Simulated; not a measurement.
A calculation on 2H MoSe₂ returned lattice constant a 3.228 Å, lattice parameter c 12.347 Å.

For reference: lattice constant a 3.289 Å (measured, 300 K, no zero-point or thermal correction; as tabulated in arXiv:1605.07067); lattice parameter c 12.927 Å (measured, 300 K, not corrected to a static lattice; as tabulated in arXiv:1605.07067).

Task: Which level of theory produced these numbers?
(A) PBE0
(B) PBE0-D4
(C) revPBE
(D) PBEsol-D3(BJ)

Result: D, PBEsol-D3(BJ)

The others give: PBE0 3.281 Å, 14.605 Å; PBE0-D4 3.246 Å, 12.760 Å; revPBE 3.342 Å, 18.953 Å.

Unless a cell is named, each level is at its own relaxed cell (PBE0 22.69, PBE0-D4 19.40, PBEsol-D3(BJ) 18.57, revPBE 30.55 Å³/atom).

The crystal itself was run without spin with PBE0, revPBE, PBEsol-D3(BJ); a magnetic state was not tried in these runs.

Caveats: for a layered or molecular solid the relaxed cell lies over 5 % above the published volume, where the minimum can be shallow (PBE0, revPBE); the cell comes from a level without a dispersion term, which matters for the spacing of layers, chains or molecules (PBE0, revPBE). The program's density-functional and Hartree–Fock values are scalar-relativistic unless marked +SOC, with PAW data made under PBE.
